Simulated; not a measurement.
Cubic perovskite BaSnO3: how far can PBE be trusted?

Programs: an electronic-structure code.

```json
[
 {"property": "equilibrium lattice constant a (Å)", "PBE": "4.176", "LDA": "4.083", "HSE06": "4.122", "reference": "4.116*", "PBE less reference": "+1.46 %"},
 {"property": "bulk modulus B0 (GPa)", "PBE": "133", "LDA": "166", "HSE06": "160", "reference": "–", "PBE less reference": "–"},
 {"property": "cohesive energy (eV/atom)", "PBE": "5.05", "LDA": "6.09", "HSE06": "4.87", "reference": "–", "PBE less reference": "–"},
 {"property": "band gap (eV), at the measured cell, all with SOC", "PBE": "1.01 (indirect)", "LDA": "0.83", "HSE06": "2.66", "reference": "2.95*", "PBE less reference": "-1.94 eV"},
 {"property": "elastic constant C11 (GPa)", "PBE": "250", "LDA": "311", "HSE06": "293", "reference": "–", "PBE less reference": "–"},
 {"property": "elastic constant C44 (GPa)", "PBE": "89.7", "LDA": "99.9", "HSE06": "104", "reference": "–", "PBE less reference": "–"},
 {"property": "Voigt–Reuss–Hill shear modulus (GPa)", "PBE": "88.6", "LDA": "103", "HSE06": "102", "reference": "–", "PBE less reference": "–"},
 {"property": "direct gap at Γ (eV), at the measured cell, all with SOC", "PBE": "1.44", "LDA": "1.27", "HSE06": "3.04", "reference": "–", "PBE less reference": "–"}
]
```

PBE is well off the measurement for the lattice constant a (+1.46 %); band gap (-1.94 eV, at least halved by HSE06). Where no measured value is used, PBE differs from HSE06 by -16.9 % in the bulk modulus; from HSE06 by +0.18 eV/atom in the cohesive energy; from HSE06 by -14.7 % in the elastic constant C11; from HSE06 by -13.7 % in the elastic constant C44; from HSE06 by -13.1 % in the Voigt–Reuss–Hill shear modulus; from HSE06 by -1.60 eV in the direct gap at Γ.

A star marks values at room or unstated temperature without corrections; heat and zero-point motion as a rule enlarge cells and lower moduli and gaps.

Called well off beyond 0.52 eV for the band gap (bounds picked here from the quality of each reference); against an uncorrected reference the lattice constant a is called beyond 0.5 % where a correction would as a rule widen the miss, else beyond 3 %.

Free atoms are spin-polarised, in the lowest state found; at levels without +SOC their spin–orbit coupling is left out.

Spin–orbit coupling is included in the two gap rows only; the lattice constant, cohesive energy and elastic moduli leave it out.

Differences are worked out from the printed values.

The references are measured values: lattice constant a temperature unstated, band gap temperature unstated.

Unless a row names a cell, each level is at its own relaxed cell.

Density-functional gaps are differences of (generalised) Kohn–Sham levels.

The program's density-functional and Hartree–Fock values are scalar-relativistic unless marked +SOC, with PAW data made under PBE.

References as tabulated in Lee et al. (2017), arXiv:1707.09778; Kim et al. (2012), arXiv:1207.0764.
